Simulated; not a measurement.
# C2H (doublet): B3LYP, wB97X-V over a scan of the distance C1–H3, 6-31G

Aim: run C2H (doublet) with these functionals over a scan of the distance C1–H3, and hold them against the top wave-function level at the same points.

Computed with an electronic-structure code, Gaussian basis. Level: 6-31G, all electrons in the functionals.

Plan: B3LYP, wB97X-V, at 0.852 Å; 0.978 Å; 1.066 Å; 1.168 Å; 1.305 Å; 1.468 Å; 1.720 Å; 1.980 Å; 2.353 Å; 2.827 Å; 3.582 Å.

22 further runs of the same task are left out: 1 for a mislabelled method, 18 that didn't finish, 3 set aside as unsound or not needed.

### Step 1. The system

The geometry derives from a PBE0/def2-TZVP stationary point (not a proven minimum). One bond is set to the value named and the two fragments are kept rigid.

3 atoms, charge 0, spin multiplicity 2.

Atoms are counted from 1 here; the program's logs count them from 0.

Bond lengths: C1–C2 1.200 Å, C1–H3 1.066 Å. Angles: C2–C1–H3 180.0°.

No dispersion term is added; wB97X-V holds VV10 nonlocal correlation. B3LYP takes the VWN-RPA correlation.

The geometry shown and the zero of energy belong to the point 1.066 Å. The yardstick, FCI, and other wave-function levels (R restricted, U unrestricted, valence and pair active spaces) come from earlier runs.

### Step 2. B3LYP, 0.852 Å

Input file in.yaml:

```yaml
crystal:
  periodic: [false, false, false]
  atoms:
    - {symbol: C, position_ang: [0.000000, 0.000000, 0.116072]}
    - {symbol: C, position_ang: [0.000000, 0.000000, -1.084144]}
    - {symbol: H, position_ang: [0.000000, 0.000000, 0.968072]}
basis:
  gaussian: {orbitals: 6-31G}
magnetization: {spin_polarized: true, initial_magnetization: 1}
hamiltonian: {xc: {name: B3LYP}}
```

Started as:

```sh
$ dft run in.yaml --threads 1 --pin off --events-out ev --progress --plain --max-ram 2393MiB
```

The log of the run:

```text
Functional definition: B3LYP
  name "B3LYP"
  cite "Stephens, Devlin, Chabalowski & Frisch, J. Phys. Chem. 98, 11623 (1994) doi:10.1021/j100096a001"
  cite "Becke, Phys. Rev. A 38, 3098 (1988) doi:10.1103/PhysRevA.38.3098"
  cite "Lee, Yang & Parr, Phys. Rev. B 37, 785 (1988) doi:10.1103/PhysRevB.37.785"
  cite "Vosko, Wilk & Nusair, Can. J. Phys. 58, 1200 (1980) doi:10.1139/p80-159"
  parameter a0 = 0.2
  parameter ax = 0.72
  parameter ac = 0.81
  exchange = (1 - a0 - ax)*slater_x + ax*b88_x + a0*exact_x
  correlation = (1 - ac)*vwn_rpa_c + ac*lyp_c
286 factors; integrals over basis functions are off by at most 2.2e-4 eV
mean field evaluation 1: about -2079.3417 eV, gradient 2.6e1 eV
mean field evaluation 2: about -2072.6802 eV, gradient 4.2e1 eV
mean field evaluation 4: about -2082.6382 eV, gradient 9.4e-1 eV
mean field evaluation 8: about -2082.6509 eV, gradient 6.5e-3 eV
mean field evaluation 16: about -2082.6005 eV, gradient 2.9e0 eV
mean field -2082.65090648 eV, -76.5360091415 hartree, gradient 2.8e-5 eV, S^2 0.775610; 1 other end points of the search recorded, 0 dependent functions left out
reference -2082.65103863 eV, -76.5360139982 hartree; 7, 6 occupied and 13, 14 virtual orbitals, 286 factors
Total energy: -2082.65103863 eV, -76.5360139982 hartree
```

Wall time 0.36 s (1 thread of Arm Neoverse V2, shared host).

From the report: ⟨S²⟩ of the determinant 0.776 (pure doublet: 0.75).

### Step 3. B3LYP, 0.978 Å

Input file in.yaml:

```yaml
crystal:
  periodic: [false, false, false]
  atoms:
    - {symbol: C, position_ang: [0.000000, 0.000000, 0.074072]}
    - {symbol: C, position_ang: [0.000000, 0.000000, -1.126144]}
    - {symbol: H, position_ang: [0.000000, 0.000000, 1.052072]}
basis:
  gaussian: {orbitals: 6-31G}
magnetization: {spin_polarized: true, initial_magnetization: 1}
hamiltonian: {xc: {name: B3LYP}}
```

Launched as before.

The log of the run, cut to the lines that bear on the results:

```text
Functional definition: B3LYP
  name "B3LYP"
  cite "Stephens, Devlin, Chabalowski & Frisch, J. Phys. Chem. 98, 11623 (1994) doi:10.1021/j100096a001"
  cite "Becke, Phys. Rev. A 38, 3098 (1988) doi:10.1103/PhysRevA.38.3098"
  cite "Lee, Yang & Parr, Phys. Rev. B 37, 785 (1988) doi:10.1103/PhysRevB.37.785"
  cite "Vosko, Wilk & Nusair, Can. J. Phys. 58, 1200 (1980) doi:10.1139/p80-159"
[...]
286 factors; integrals over basis functions are off by at most 2.2e-4 eV
[...]
mean field -2083.89888352 eV, -76.5818714520 hartree, gradient 2.4e-6 eV, S^2 0.775683; 1 other end points of the search recorded, 0 dependent functions left out
reference -2083.89901609 eV, -76.5818763239 hartree; 7, 6 occupied and 13, 14 virtual orbitals, 286 factors
Total energy: -2083.89901609 eV, -76.5818763239 hartree
```

Run time: 0.36 s. Hardware: 1 thread of Arm Neoverse V2, shared host.

From the report: ⟨S²⟩ of the determinant 0.776 (pure doublet: 0.75).

### Step 4. B3LYP, 1.066 Å

Input file in.yaml:

```yaml
crystal:
  periodic: [false, false, false]
  atoms:
    - {symbol: C, position_ang: [0.000000, 0.000000, 0.044733]}
    - {symbol: C, position_ang: [0.000000, 0.000000, -1.155483]}
    - {symbol: H, position_ang: [0.000000, 0.000000, 1.110750]}
basis:
  gaussian: {orbitals: 6-31G}
magnetization: {spin_polarized: true, initial_magnetization: 1}
hamiltonian: {xc: {name: B3LYP}}
```

The command is unchanged.

The log of the run, cut to the lines that bear on the results:

```text
Functional definition: B3LYP
  name "B3LYP"
  cite "Stephens, Devlin, Chabalowski & Frisch, J. Phys. Chem. 98, 11623 (1994) doi:10.1021/j100096a001"
  cite "Becke, Phys. Rev. A 38, 3098 (1988) doi:10.1103/PhysRevA.38.3098"
  cite "Lee, Yang & Parr, Phys. Rev. B 37, 785 (1988) doi:10.1103/PhysRevB.37.785"
  cite "Vosko, Wilk & Nusair, Can. J. Phys. 58, 1200 (1980) doi:10.1139/p80-159"
[...]
286 factors; integrals over basis functions are off by at most 2.5e-4 eV
[...]
mean field -2084.08100130 eV, -76.5885641571 hartree, gradient 3.0e-5 eV, S^2 0.775792; 1 other end points of the search recorded, 0 dependent functions left out
reference -2084.08113551 eV, -76.5885690890 hartree; 7, 6 occupied and 13, 14 virtual orbitals, 286 factors
Total energy: -2084.08113551 eV, -76.5885690890 hartree
```

It took 0.39 s on 1 thread of Arm Neoverse V2, shared host.

From the report: ⟨S²⟩ of the determinant 0.776 (pure doublet: 0.75).

### Step 5. B3LYP, 1.168 Å

Input file in.yaml:

```yaml
crystal:
  periodic: [false, false, false]
  atoms:
    - {symbol: C, position_ang: [0.000000, 0.000000, 0.010739]}
    - {symbol: C, position_ang: [0.000000, 0.000000, -1.189477]}
    - {symbol: H, position_ang: [0.000000, 0.000000, 1.178739]}
basis:
  gaussian: {orbitals: 6-31G}
magnetization: {spin_polarized: true, initial_magnetization: 1}
hamiltonian: {xc: {name: B3LYP}}
```

The command is unchanged.

The log of the run, cut to the lines that bear on the results:

```text
Functional definition: B3LYP
  name "B3LYP"
  cite "Stephens, Devlin, Chabalowski & Frisch, J. Phys. Chem. 98, 11623 (1994) doi:10.1021/j100096a001"
  cite "Becke, Phys. Rev. A 38, 3098 (1988) doi:10.1103/PhysRevA.38.3098"
  cite "Lee, Yang & Parr, Phys. Rev. B 37, 785 (1988) doi:10.1103/PhysRevB.37.785"
  cite "Vosko, Wilk & Nusair, Can. J. Phys. 58, 1200 (1980) doi:10.1139/p80-159"
[...]
286 factors; integrals over basis functions are off by at most 2.4e-4 eV
[...]
mean field -2083.90257407 eV, -76.5820070773 hartree, gradient 2.9e-5 eV, S^2 0.776004; 1 other end points of the search recorded, 0 dependent functions left out
reference -2083.90271029 eV, -76.5820120833 hartree; 7, 6 occupied and 13, 14 virtual orbitals, 286 factors
Total energy: -2083.90271029 eV, -76.5820120833 hartree
```

It took 0.39 s on 1 thread of Arm Neoverse V2, shared host.

From the report: ⟨S²⟩ of the determinant 0.776 (pure doublet: 0.75).

From 1.066 Å: +0.178 eV.

### Step 6. B3LYP, 1.305 Å

Input file in.yaml:

```yaml
crystal:
  periodic: [false, false, false]
  atoms:
    - {symbol: C, position_ang: [0.000000, 0.000000, -0.034928]}
    - {symbol: C, position_ang: [0.000000, 0.000000, -1.235144]}
    - {symbol: H, position_ang: [0.000000, 0.000000, 1.270072]}
basis:
  gaussian: {orbitals: 6-31G}
magnetization: {spin_polarized: true, initial_magnetization: 1}
hamiltonian: {xc: {name: B3LYP}}
```

Launched as before.

The log of the run, cut to the lines that bear on the results:

```text
Functional definition: B3LYP
  name "B3LYP"
  cite "Stephens, Devlin, Chabalowski & Frisch, J. Phys. Chem. 98, 11623 (1994) doi:10.1021/j100096a001"
  cite "Becke, Phys. Rev. A 38, 3098 (1988) doi:10.1103/PhysRevA.38.3098"
  cite "Lee, Yang & Parr, Phys. Rev. B 37, 785 (1988) doi:10.1103/PhysRevB.37.785"
  cite "Vosko, Wilk & Nusair, Can. J. Phys. 58, 1200 (1980) doi:10.1139/p80-159"
[...]
286 factors; integrals over basis functions are off by at most 2.1e-4 eV
[...]
mean field -2083.31701989 eV, -76.5604883580 hartree, gradient 2.0e-5 eV, S^2 0.776580; 1 other end points of the search recorded, 0 dependent functions left out
reference -2083.31715877 eV, -76.5604934619 hartree; 7, 6 occupied and 13, 14 virtual orbitals, 286 factors
Total energy: -2083.31715877 eV, -76.5604934619 hartree
```

It took 0.36 s on 1 thread of Arm Neoverse V2, shared host.

From the report: ⟨S²⟩ of the determinant 0.777 (pure doublet: 0.75).

From 1.066 Å: +0.764 eV.

### Step 7. B3LYP, 1.468 Å

Input file in.yaml:

```yaml
crystal:
  periodic: [false, false, false]
  atoms:
    - {symbol: C, position_ang: [0.000000, 0.000000, 0.089261]}
    - {symbol: C, position_ang: [0.000000, 0.000000, 1.289477]}
    - {symbol: H, position_ang: [0.000000, 0.000000, -1.378739]}
basis:
  gaussian: {orbitals: 6-31G}
magnetization: {spin_polarized: true, initial_magnetization: 1}
hamiltonian: {xc: {name: B3LYP}}
```

Same command.

The log of the run, cut to the lines that bear on the results:

```text
Functional definition: B3LYP
  name "B3LYP"
  cite "Stephens, Devlin, Chabalowski & Frisch, J. Phys. Chem. 98, 11623 (1994) doi:10.1021/j100096a001"
  cite "Becke, Phys. Rev. A 38, 3098 (1988) doi:10.1103/PhysRevA.38.3098"
  cite "Lee, Yang & Parr, Phys. Rev. B 37, 785 (1988) doi:10.1103/PhysRevB.37.785"
  cite "Vosko, Wilk & Nusair, Can. J. Phys. 58, 1200 (1980) doi:10.1139/p80-159"
[...]
286 factors; integrals over basis functions are off by at most 2.2e-4 eV
[...]
mean field -2082.41633866 eV, -76.5273889332 hartree, gradient 5.4e-6 eV, S^2 0.778456; 1 other end points of the search recorded, 0 dependent functions left out
reference -2082.41648102 eV, -76.5273941650 hartree; 7, 6 occupied and 13, 14 virtual orbitals, 286 factors
Total energy: -2082.41648102 eV, -76.5273941650 hartree
```

Wall time 0.39 s (1 thread of Arm Neoverse V2, shared host).

From the report: ⟨S²⟩ of the determinant 0.778 (pure doublet: 0.75).

From 1.066 Å: +1.665 eV.

### Step 8. B3LYP, 1.720 Å

Input file in.yaml:

```yaml
crystal:
  periodic: [false, false, false]
  atoms:
    - {symbol: C, position_ang: [0.000000, 0.000000, -0.173261]}
    - {symbol: C, position_ang: [0.000000, 0.000000, -1.373477]}
    - {symbol: H, position_ang: [0.000000, 0.000000, 1.546739]}
basis:
  gaussian: {orbitals: 6-31G}
magnetization: {spin_polarized: true, initial_magnetization: 1}
hamiltonian: {xc: {name: B3LYP}}
```

The command is unchanged.

The log of the run, cut to the lines that bear on the results:

```text
Functional definition: B3LYP
  name "B3LYP"
  cite "Stephens, Devlin, Chabalowski & Frisch, J. Phys. Chem. 98, 11623 (1994) doi:10.1021/j100096a001"
  cite "Becke, Phys. Rev. A 38, 3098 (1988) doi:10.1103/PhysRevA.38.3098"
  cite "Lee, Yang & Parr, Phys. Rev. B 37, 785 (1988) doi:10.1103/PhysRevB.37.785"
  cite "Vosko, Wilk & Nusair, Can. J. Phys. 58, 1200 (1980) doi:10.1139/p80-159"
[...]
286 factors; integrals over basis functions are off by at most 2.1e-4 eV
[...]
mean field -2081.00953163 eV, -76.4756897285 hartree, gradient 2.1e-5 eV, S^2 0.796786; 1 other end points of the search recorded, 0 dependent functions left out
reference -2081.00968169 eV, -76.4756952431 hartree; 7, 6 occupied and 13, 14 virtual orbitals, 286 factors
Total energy: -2081.00968169 eV, -76.4756952431 hartree
```

Run time: 0.39 s. Hardware: 1 thread of Arm Neoverse V2, shared host.

From the report: ⟨S²⟩ of the determinant 0.797 (pure doublet: 0.75).

From 1.066 Å: +3.071 eV.

### Step 9. B3LYP, 1.980 Å

Input file in.yaml:

```yaml
crystal:
  periodic: [false, false, false]
  atoms:
    - {symbol: C, position_ang: [0.000000, 0.000000, -0.259928]}
    - {symbol: C, position_ang: [0.000000, 0.000000, -1.460144]}
    - {symbol: H, position_ang: [0.000000, 0.000000, 1.720072]}
basis:
  gaussian: {orbitals: 6-31G}
magnetization: {spin_polarized: true, initial_magnetization: 1}
hamiltonian: {xc: {name: B3LYP}}
```

Launched as before.

The log of the run, cut to the lines that bear on the results:

```text
Functional definition: B3LYP
  name "B3LYP"
  cite "Stephens, Devlin, Chabalowski & Frisch, J. Phys. Chem. 98, 11623 (1994) doi:10.1021/j100096a001"
  cite "Becke, Phys. Rev. A 38, 3098 (1988) doi:10.1103/PhysRevA.38.3098"
  cite "Lee, Yang & Parr, Phys. Rev. B 37, 785 (1988) doi:10.1103/PhysRevB.37.785"
  cite "Vosko, Wilk & Nusair, Can. J. Phys. 58, 1200 (1980) doi:10.1139/p80-159"
[...]
286 factors; integrals over basis functions are off by at most 2.1e-4 eV
[...]
mean field -2079.84359574 eV, -76.4328423748 hartree, gradient 4.3e-5 eV, S^2 0.958186; 1 other end points of the search recorded, 0 dependent functions left out
reference -2079.84375747 eV, -76.4328483183 hartree; 7, 6 occupied and 13, 14 virtual orbitals, 286 factors
Total energy: -2079.84375747 eV, -76.4328483183 hartree
```

Wall time 0.36 s (1 thread of Arm Neoverse V2, shared host).

From the report: ⟨S²⟩ of the determinant 0.958 (pure doublet: 0.75).

From 1.066 Å: +4.237 eV.

### Step 10. B3LYP, 2.353 Å

Input file in.yaml:

```yaml
crystal:
  periodic: [false, false, false]
  atoms:
    - {symbol: C, position_ang: [0.000000, 0.000000, -0.384261]}
    - {symbol: C, position_ang: [0.000000, 0.000000, -1.584477]}
    - {symbol: H, position_ang: [0.000000, 0.000000, 1.968739]}
basis:
  gaussian: {orbitals: 6-31G}
magnetization: {spin_polarized: true, initial_magnetization: 1}
hamiltonian: {xc: {name: B3LYP}}
```

The command is unchanged.

The log of the run, cut to the lines that bear on the results:

```text
Functional definition: B3LYP
  name "B3LYP"
  cite "Stephens, Devlin, Chabalowski & Frisch, J. Phys. Chem. 98, 11623 (1994) doi:10.1021/j100096a001"
  cite "Becke, Phys. Rev. A 38, 3098 (1988) doi:10.1103/PhysRevA.38.3098"
  cite "Lee, Yang & Parr, Phys. Rev. B 37, 785 (1988) doi:10.1103/PhysRevB.37.785"
  cite "Vosko, Wilk & Nusair, Can. J. Phys. 58, 1200 (1980) doi:10.1139/p80-159"
[...]
286 factors; integrals over basis functions are off by at most 2.1e-4 eV
[...]
mean field -2078.95207719 eV, -76.4000796725 hartree, gradient 4.4e-5 eV, S^2 1.300646; 9 other end points of the search recorded, 0 dependent functions left out
reference -2078.95225318 eV, -76.4000861399 hartree; 7, 6 occupied and 13, 14 virtual orbitals, 286 factors
Total energy: -2078.95225318 eV, -76.4000861399 hartree
```

Run time: 1.5 s. Hardware: 1 thread of Arm Neoverse V2, shared host.

From the report: ⟨S²⟩ of the determinant 1.301 (pure doublet: 0.75). The determinant is far from a pure spin state, so its energy mixes those of several spin states (harmless only where they are near-degenerate, as at dissociation).

From 1.066 Å: +5.129 eV.

### Step 11. B3LYP, 2.827 Å

Input file in.yaml:

```yaml
crystal:
  periodic: [false, false, false]
  atoms:
    - {symbol: C, position_ang: [0.000000, 0.000000, -0.542261]}
    - {symbol: C, position_ang: [0.000000, 0.000000, -1.742477]}
    - {symbol: H, position_ang: [0.000000, 0.000000, 2.284739]}
basis:
  gaussian: {orbitals: 6-31G}
magnetization: {spin_polarized: true, initial_magnetization: 1}
hamiltonian: {xc: {name: B3LYP}}
```

The command is unchanged.

The log of the run, cut to the lines that bear on the results:

```text
Functional definition: B3LYP
  name "B3LYP"
  cite "Stephens, Devlin, Chabalowski & Frisch, J. Phys. Chem. 98, 11623 (1994) doi:10.1021/j100096a001"
  cite "Becke, Phys. Rev. A 38, 3098 (1988) doi:10.1103/PhysRevA.38.3098"
  cite "Lee, Yang & Parr, Phys. Rev. B 37, 785 (1988) doi:10.1103/PhysRevB.37.785"
  cite "Vosko, Wilk & Nusair, Can. J. Phys. 58, 1200 (1980) doi:10.1139/p80-159"
[...]
286 factors; integrals over basis functions are off by at most 2.1e-4 eV
[...]
mean field -2078.55479604 eV, -76.3854798596 hartree, gradient 7.4e-6 eV, S^2 1.489952; 10 other end points of the search recorded, 0 dependent functions left out
reference -2078.55498230 eV, -76.3854867043 hartree; 7, 6 occupied and 13, 14 virtual orbitals, 286 factors
Total energy: -2078.55498230 eV, -76.3854867043 hartree
```

It took 1.6 s on 1 thread of Arm Neoverse V2, shared host.

From the report: ⟨S²⟩ of the determinant 1.490 (pure doublet: 0.75). The determinant is far from a pure spin state, so its energy mixes those of several spin states (harmless only where they are near-degenerate, as at dissociation).

From 1.066 Å: +5.526 eV.

### Step 12. B3LYP, 3.582 Å

Input file in.yaml:

```yaml
crystal:
  periodic: [false, false, false]
  atoms:
    - {symbol: C, position_ang: [0.000000, 0.000000, -0.793928]}
    - {symbol: C, position_ang: [0.000000, 0.000000, -1.994144]}
    - {symbol: H, position_ang: [0.000000, 0.000000, 2.788072]}
basis:
  gaussian: {orbitals: 6-31G}
magnetization: {spin_polarized: true, initial_magnetization: 1}
hamiltonian: {xc: {name: B3LYP}}
```

Launched as before.

The log of the run, cut to the lines that bear on the results:

```text
Functional definition: B3LYP
  name "B3LYP"
  cite "Stephens, Devlin, Chabalowski & Frisch, J. Phys. Chem. 98, 11623 (1994) doi:10.1021/j100096a001"
  cite "Becke, Phys. Rev. A 38, 3098 (1988) doi:10.1103/PhysRevA.38.3098"
  cite "Lee, Yang & Parr, Phys. Rev. B 37, 785 (1988) doi:10.1103/PhysRevB.37.785"
  cite "Vosko, Wilk & Nusair, Can. J. Phys. 58, 1200 (1980) doi:10.1139/p80-159"
[...]
286 factors; integrals over basis functions are off by at most 2.4e-4 eV
[...]
mean field -2078.41016208 eV, -76.3801646595 hartree, gradient 1.2e-5 eV, S^2 1.565593; 10 other end points of the search recorded, 0 dependent functions left out
reference -2078.41036493 eV, -76.3801721141 hartree; 7, 6 occupied and 13, 14 virtual orbitals, 286 factors
Total energy: -2078.41036493 eV, -76.3801721141 hartree
```

It took 1.5 s on 1 thread of Arm Neoverse V2, shared host.

From the report: ⟨S²⟩ of the determinant 1.566 (pure doublet: 0.75). The determinant is far from a pure spin state, so its energy mixes those of several spin states (harmless only where they are near-degenerate, as at dissociation).

From 1.066 Å: +5.671 eV.

### Step 13. wB97X-V, 0.852 Å

Input file in.yaml:

```yaml
crystal:
  periodic: [false, false, false]
  atoms:
    - {symbol: C, position_ang: [0.000000, 0.000000, 0.116072]}
    - {symbol: C, position_ang: [0.000000, 0.000000, -1.084144]}
    - {symbol: H, position_ang: [0.000000, 0.000000, 0.968072]}
basis:
  gaussian: {orbitals: 6-31G}
magnetization: {spin_polarized: true, initial_magnetization: 1}
hamiltonian: {xc: {name: wB97X-V}}
```

Launched as before.

The log of the run, cut to the lines that bear on the results:

```text
Functional definition: wB97X-V
  name "wB97X-V"
  cite "Mardirossian & Head-Gordon, Phys. Chem. Chem. Phys. 16, 9904 (2014) doi:10.1039/C3CP54374A"
  cite "Becke, J. Chem. Phys. 107, 8554 (1997) doi:10.1063/1.475007"
  cite "Vydrov & Van Voorhis, J. Chem. Phys. 133, 244103 (2010) doi:10.1063/1.3521275"
[...]
      + integral(e_c_pw_opposite_spin*poly(b97_u_opposite, cos0, cos1)) + vv10(b, c)
286 factors; integrals over basis functions are off by at most 2.2e-4 eV
91 factors; integrals over basis functions are off by at most 4.6e-6 eV
[...]
mean field -2081.75027666 eV, -76.5029116063 hartree, gradient 3.5e-5 eV, S^2 0.776287; 1 other end points of the search recorded, 0 dependent functions left out
reference -2081.75027616 eV, -76.5029115879 hartree; 7, 6 occupied and 13, 14 virtual orbitals, 286 factors
Total energy: -2081.75027616 eV, -76.5029115879 hartree
```

Wall time 1.4 s (1 thread of Arm Neoverse V2, shared host).

From the report: ⟨S²⟩ of the determinant 0.776 (pure doublet: 0.75).

### Step 14. wB97X-V, 0.978 Å

Input file in.yaml:

```yaml
crystal:
  periodic: [false, false, false]
  atoms:
    - {symbol: C, position_ang: [0.000000, 0.000000, 0.074072]}
    - {symbol: C, position_ang: [0.000000, 0.000000, -1.126144]}
    - {symbol: H, position_ang: [0.000000, 0.000000, 1.052072]}
basis:
  gaussian: {orbitals: 6-31G}
magnetization: {spin_polarized: true, initial_magnetization: 1}
hamiltonian: {xc: {name: wB97X-V}}
```

Launched as before.

The log of the run, cut to the lines that bear on the results:

```text
Functional definition: wB97X-V
  name "wB97X-V"
  cite "Mardirossian & Head-Gordon, Phys. Chem. Chem. Phys. 16, 9904 (2014) doi:10.1039/C3CP54374A"
  cite "Becke, J. Chem. Phys. 107, 8554 (1997) doi:10.1063/1.475007"
  cite "Vydrov & Van Voorhis, J. Chem. Phys. 133, 244103 (2010) doi:10.1063/1.3521275"
[...]
      + integral(e_c_pw_opposite_spin*poly(b97_u_opposite, cos0, cos1)) + vv10(b, c)
286 factors; integrals over basis functions are off by at most 2.2e-4 eV
91 factors; integrals over basis functions are off by at most 4.8e-6 eV
[...]
mean field -2083.02490282 eV, -76.5497532537 hartree, gradient 1.8e-5 eV, S^2 0.776402; 1 other end points of the search recorded, 0 dependent functions left out
reference -2083.02490231 eV, -76.5497532350 hartree; 7, 6 occupied and 13, 14 virtual orbitals, 286 factors
Total energy: -2083.02490231 eV, -76.5497532350 hartree
```

Run time: 1.4 s. Hardware: 1 thread of Arm Neoverse V2, shared host.

From the report: ⟨S²⟩ of the determinant 0.776 (pure doublet: 0.75).

### Step 15. wB97X-V, 1.066 Å

Input file in.yaml:

```yaml
crystal:
  periodic: [false, false, false]
  atoms:
    - {symbol: C, position_ang: [0.000000, 0.000000, 0.044733]}
    - {symbol: C, position_ang: [0.000000, 0.000000, -1.155483]}
    - {symbol: H, position_ang: [0.000000, 0.000000, 1.110750]}
basis:
  gaussian: {orbitals: 6-31G}
magnetization: {spin_polarized: true, initial_magnetization: 1}
hamiltonian: {xc: {name: wB97X-V}}
```

Same command.

The log of the run, cut to the lines that bear on the results:

```text
Functional definition: wB97X-V
  name "wB97X-V"
  cite "Mardirossian & Head-Gordon, Phys. Chem. Chem. Phys. 16, 9904 (2014) doi:10.1039/C3CP54374A"
  cite "Becke, J. Chem. Phys. 107, 8554 (1997) doi:10.1063/1.475007"
  cite "Vydrov & Van Voorhis, J. Chem. Phys. 133, 244103 (2010) doi:10.1063/1.3521275"
[...]
      + integral(e_c_pw_opposite_spin*poly(b97_u_opposite, cos0, cos1)) + vv10(b, c)
286 factors; integrals over basis functions are off by at most 2.5e-4 eV
91 factors; integrals over basis functions are off by at most 4.9e-6 eV
[...]
mean field -2083.21637057 eV, -76.5567895639 hartree, gradient 4.2e-5 eV, S^2 0.776548; 1 other end points of the search recorded, 0 dependent functions left out
reference -2083.21637006 eV, -76.5567895448 hartree; 7, 6 occupied and 13, 14 virtual orbitals, 286 factors
Total energy: -2083.21637006 eV, -76.5567895448 hartree
```

Wall time 1.6 s (1 thread of Arm Neoverse V2, shared host).

From the report: ⟨S²⟩ of the determinant 0.777 (pure doublet: 0.75).

[end of part 1 of 2]
